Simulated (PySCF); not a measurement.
PySCF input (TPSSh/def2-TZVPD):

```python
from pyscf import gto, scf, dft

mol = gto.M(
    atom='''
    C    -0.01075073    0.64443952   -0.00020773
    C     1.14148505   -0.05703999    0.00113003
    F    -1.11822560   -0.31777191   -0.00099264
    H     1.19675056   -1.15149369    0.00151889
    H     2.08287389    0.48704365    0.00188105
    ''',
    basis='def2-tzvpd',
    charge=-1,
    spin=0,
    verbose=4,
)

mf = dft.RKS(mol, xc='tpssh').density_fit(auxbasis='def2-universal-jkfit')
mf.grids.level = 3
mf.conv_tol = 1e-9
mf.max_cycle = 100
mf.max_memory = 1500
mf.kernel()
if not mf.converged:
    mf = mf.newton()
    mf.kernel(mf.make_rdm1())
mf.analyze()
```

Output:

```
PySCF version 2.14.0

[INPUT] verbose = 4
[INPUT] num. atoms = 5
[INPUT] num. electrons = 24
[INPUT] charge = -1
[INPUT] spin (= nelec alpha-beta = 2S) = 0
[INPUT] symmetry False subgroup None
[INPUT] Mole.unit = angstrom
[INPUT] Symbol           X                Y                Z      unit          X                Y                Z       unit  Magmom
[INPUT]  1 C     -0.010750730000   0.644439520000  -0.000207730000 AA   -0.020315935339   1.217814196646  -0.000392552808 Bohr   0.0
[INPUT]  2 C      1.141485050000  -0.057039990000   0.001130030000 AA    2.157094119785  -0.107789959248   0.002135447213 Bohr   0.0
[INPUT]  3 F     -1.118225600000  -0.317771910000  -0.000992640000 AA   -2.113140129477  -0.600501879980  -0.001875817740 Bohr   0.0
[INPUT]  4 H      1.196750560000  -1.151493690000   0.001518890000 AA    2.261530797820  -2.176007708265   0.002870286113 Bohr   0.0
[INPUT]  5 H      2.082873890000   0.487043650000   0.001881050000 AA    3.936061204107   0.920379109209   0.003554669327 Bohr   0.0

nuclear repulsion = 58.6216483456947
number of shells = 50
number of NR pGTOs = 181
number of NR cGTOs = 132
basis = def2-tzvpd
ecp = {}

******** <class 'pyscf.df.df_jk.DFRKS'> ********
method = DFRKS
initial guess = minao
damping factor = 0
level_shift factor = 0
DIIS = <class 'pyscf.scf.diis.CDIIS'>
diis_start_cycle = 1
diis_space = 8
diis_damp = 0
SCF conv_tol = 1e-09
SCF conv_tol_grad = None
SCF max_cycles = 100
direct_scf = False
XC library pyscf.dft.libxc version 7.1.2
    S. Lehtola, C. Steigemann, M. J. T. Oliveira, and M. A. L. Marques,  SoftwareX 7, 1–5 (2018)
XC functionals = tpssh
    V. N. Staroverov, G. E. Scuseria, J. Tao, and J. P. Perdew,  J. Chem. Phys. 119, 12129 (2003)
radial grids:
    Treutler-Ahlrichs [JCP 102, 346 (1995); DOI:10.1063/1.469408] (M4) radial grids

becke partition: Becke, JCP 88, 2547 (1988); DOI:10.1063/1.454033
pruning grids: <function nwchem_prune>
grids dens level: 3
symmetrized grids: False
atomic radii adjust function: <function treutler_atomic_radii_adjust>
small_rho_cutoff = 0
Set gradient conv threshold to 3.16228e-05
Initial guess from minao.
tot grids = 62120
******** <class 'pyscf.df.df.DF'> ********
auxbasis = def2-universal-jkfit
init E= -177.272469326114
  HOMO = -0.256224859646679  LUMO = -0.0543785767243605  gap/eV = 5.49252
cycle= 1 E= -177.168289607943  delta_E= 0.104  |g|= 0.628  |ddm|= 1.75
  HOMO = 0.134215353209807  LUMO = 0.184510554212697  gap/eV = 1.36860
cycle= 2 E= -176.929927974838  delta_E= 0.238  |g|= 1.25  |ddm|= 20.4
  HOMO = 0.0210466666405579  LUMO = 0.17167326209096  gap/eV = 4.09876
[...]
cycle= 10 E= -177.265394243611  delta_E= -3.88e-10  |g|= 3.44e-06  |ddm|= 0.000109
  HOMO = 0.0262665333044829  LUMO = 0.168441008844564  gap/eV = 3.86876
Extra cycle  E= -177.265394243613  delta_E= -1.82e-12  |g|= 3.56e-06  |ddm|= 2.78e-05
converged SCF energy = -177.265394243613
**** SCF Summaries ****
Total Energy =                        -177.265394243613116
Nuclear Repulsion Energy =              58.621648345694730
One-electron Energy =                 -365.007161891569808
Two-electron Energy =                  129.120119302261969
Two-electron Coulomb Energy =          151.300326239992330
DFT Exchange-Correlation Energy =      -22.180206937730361
HOMO-LUMO gap [eV] =                     3.868764536112189
**** MO energy ****
MO #1   energy= -24.3443758517274  occ= 2
MO #2   energy= -9.91522716897627  occ= 2
MO #3   energy= -9.87117422610347  occ= 2
MO #4   energy= -0.905449626132018 occ= 2
MO #5   energy= -0.489022273217881 occ= 2
MO #6   energy= -0.307862761201175 occ= 2
MO #7   energy= -0.214571835146266 occ= 2
MO #8   energy= -0.191937297043191 occ= 2
MO #9   energy= -0.164439425897882 occ= 2
MO #10  energy= -0.127357798306743 occ= 2
MO #11  energy= -0.00989969095593324 occ= 2
MO #12  energy= 0.0262665333044829 occ= 2
MO #13  energy= 0.168441008844564  occ= 0
MO #14  energy= 0.193418837455754  occ= 0
MO #15  energy= 0.215224204565896  occ= 0
MO #16  energy= 0.222202845850275  occ= 0
MO #17  energy= 0.245817764512315  occ= 0
MO #18  energy= 0.249292178996581  occ= 0
MO #19  energy= 0.264400289928408  occ= 0
MO #20  energy= 0.283855907365     occ= 0
MO #21  energy= 0.313704845830016  occ= 0
MO #22  energy= 0.335751075156592  occ= 0
MO #23  energy= 0.340046286183394  occ= 0
MO #24  energy= 0.361200125483068  occ= 0
MO #25  energy= 0.387229188107022  occ= 0
MO #26  energy= 0.400899959949033  occ= 0
MO #27  energy= 0.414198530617642  occ= 0
MO #28  energy= 0.429288677883646  occ= 0
MO #29  energy= 0.455938689100888  occ= 0
MO #30  energy= 0.464056265085852  occ= 0
MO #31  energy= 0.471849242381366  occ= 0
MO #32  energy= 0.496217059963502  occ= 0
MO #33  energy= 0.498519489340153  occ= 0
MO #34  energy= 0.52312967493273   occ= 0
MO #35  energy= 0.529529349549855  occ= 0
MO #36  energy= 0.554825113644124  occ= 0
MO #37  energy= 0.579010246040897  occ= 0
MO #38  energy= 0.586470950534173  occ= 0
MO #39  energy= 0.599770931101616  occ= 0
MO #40  energy= 0.613378454108425  occ= 0
MO #41  energy= 0.622963434101837  occ= 0
MO #42  energy= 0.673459232427514  occ= 0
MO #43  energy= 0.679181205759015  occ= 0
MO #44  energy= 0.710573442014482  occ= 0
MO #45  energy= 0.743782712872882  occ= 0
MO #46  energy= 0.789217061518691  occ= 0
MO #47  energy= 0.808856010935661  occ= 0
MO #48  energy= 0.850547730929792  occ= 0
MO #49  energy= 0.851240566379875  occ= 0
MO #50  energy= 0.870603134051423  occ= 0
MO #51  energy= 0.879935963650383  occ= 0
MO #52  energy= 0.90564494478437   occ= 0
MO #53  energy= 0.945576030748682  occ= 0
MO #54  energy= 0.961104357582687  occ= 0
MO #55  energy= 0.988033823917615  occ= 0
MO #56  energy= 1.06624006487832   occ= 0
MO #57  energy= 1.11833788675425   occ= 0
MO #58  energy= 1.14482139565408   occ= 0
MO #59  energy= 1.22602513539916   occ= 0
MO #60  energy= 1.242972311795     occ= 0
MO #61  energy= 1.27514069702563   occ= 0
MO #62  energy= 1.30757018434313   occ= 0
MO #63  energy= 1.39022578409259   occ= 0
MO #64  energy= 1.39316157151518   occ= 0
MO #65  energy= 1.43227918727133   occ= 0
MO #66  energy= 1.50917145251142   occ= 0
MO #67  energy= 1.53736965185869   occ= 0
MO #68  energy= 1.61026879890695   occ= 0
MO #69  energy= 1.73948978777518   occ= 0
MO #70  energy= 1.84843558879309   occ= 0
MO #71  energy= 2.00556624861932   occ= 0
MO #72  energy= 2.00845607192888   occ= 0
MO #73  energy= 2.02753772195023   occ= 0
MO #74  energy= 2.12882960989686   occ= 0
MO #75  energy= 2.15870502597902   occ= 0
MO #76  energy= 2.17038484629069   occ= 0
MO #77  energy= 2.22034739009251   occ= 0
MO #78  energy= 2.27357102157345   occ= 0
MO #79  energy= 2.40629613535037   occ= 0
MO #80  energy= 2.45484461234807   occ= 0
MO #81  energy= 2.50869780875326   occ= 0
MO #82  energy= 2.51501191331261   occ= 0
MO #83  energy= 2.57373817087494   occ= 0
MO #84  energy= 2.6403232722       occ= 0
MO #85  energy= 2.74469782889085   occ= 0
MO #86  energy= 2.79475217396939   occ= 0
MO #87  energy= 2.83963448646981   occ= 0
MO #88  energy= 2.84350184366074   occ= 0
MO #89  energy= 2.9741374934632    occ= 0
MO #90  energy= 3.02745212602031   occ= 0
MO #91  energy= 3.04509131400162   occ= 0
MO #92  energy= 3.13665494851016   occ= 0
MO #93  energy= 3.23183254302713   occ= 0
MO #94  energy= 3.26799859288701   occ= 0
MO #95  energy= 3.35300432035078   occ= 0
MO #96  energy= 3.36359002172414   occ= 0
MO #97  energy= 3.37694169826187   occ= 0
MO #98  energy= 3.43672668735097   occ= 0
MO #99  energy= 3.49170894988758   occ= 0
MO #100 energy= 3.54213986434807   occ= 0
MO #101 energy= 3.59970349715758   occ= 0
MO #102 energy= 3.66185514374755   occ= 0
MO #103 energy= 3.71314945089984   occ= 0
MO #104 energy= 3.7220239564289    occ= 0
MO #105 energy= 3.82205521614612   occ= 0
MO #106 energy= 3.8223077083415    occ= 0
MO #107 energy= 3.94453325207469   occ= 0
```
